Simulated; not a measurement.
Problem. HfO2 in space group P2_1/c (No. 14; Hf on 4e, O on 4e, O on 4e) is relaxed with the unnamed program at the r²SCAN level (PAW). What lattice parameters of the conventional cell result?

Solution. a = 5.114 Å, b = 5.182 Å, c = 5.296 Å, β = 99.5°.

Problem. Give the free coordinates with the occupied sites.

Solution. In one choice of origin and axes:

```tsv
atom	site	symmetry	x	y	z
Hf	4e	1	0.2762	0.0419	0.2083
O	4e	1	0.5520	0.2577	0.0215
O	4e	1	0.0700	0.3338	0.3440
```

Problem. Is it a metal or does it have a gap at this level?

Solution. A gap of 4.60 eV, indirect.

Measured, for comparison: gap (eV) 5.70 [temperature not stated; as given in Kamal Choudhary, Qin Zhang, Andrew C.E. Reid et al., Scientific Data (2018), arXiv:1804.01032] against 4.60 (4.59 with spin–orbit coupling); HSE06 5.69. The calculation is for a static lattice.

The r²SCAN relaxation kept the symmetry of its start. No spin polarisation was allowed. Scalar-relativistic: spin–orbit coupling is off unless named, which matters more the heavier the elements.

Potentials: the earlier of the program's two PAW sets. The files were generated under PBE; for other functionals the program regenerates the frozen cores, and for LDA and PBEsol the local potential too.
